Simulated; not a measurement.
Results of PBEsol (plane waves, PAW) for TlInTe2 (I4/mcm, No. 140).

Settings: plane-wave cutoff 520 eV, 6×6×6 k mesh, Fermi–Dirac smearing 0.01 eV, scalar-relativistic PAW data made under PBE.

Computed at the level's own relaxed cell.

Task: Estimate the c axis length, band gap, Γ–Γ gap and bulk modulus B0 that the calculation returns.

Result: 
c axis length: 7.131 Å
band gap: 0.27 eV (on the SCF k mesh)
Γ–Γ gap: 2.30 eV
bulk modulus B0: 26.3 GPa

Measured, for comparison: band gap 0.75 ± 0.05 eV (temperature not stated, midpoint of the printed range, thermal gap, spread of authors; as tabulated in arXiv:0804.1639).

Note: the cell comes from a level without a dispersion term, which matters for the spacing of layers, chains or molecules; the bulk modulus is −V dP/dV from two relaxed cells at ±2 % in volume.

Spin–orbit coupling is not included; it can close the smallest gap of 0.27 eV.

Computed values are for the static lattice.

It cost roughly 5 core-minutes of CPU time.
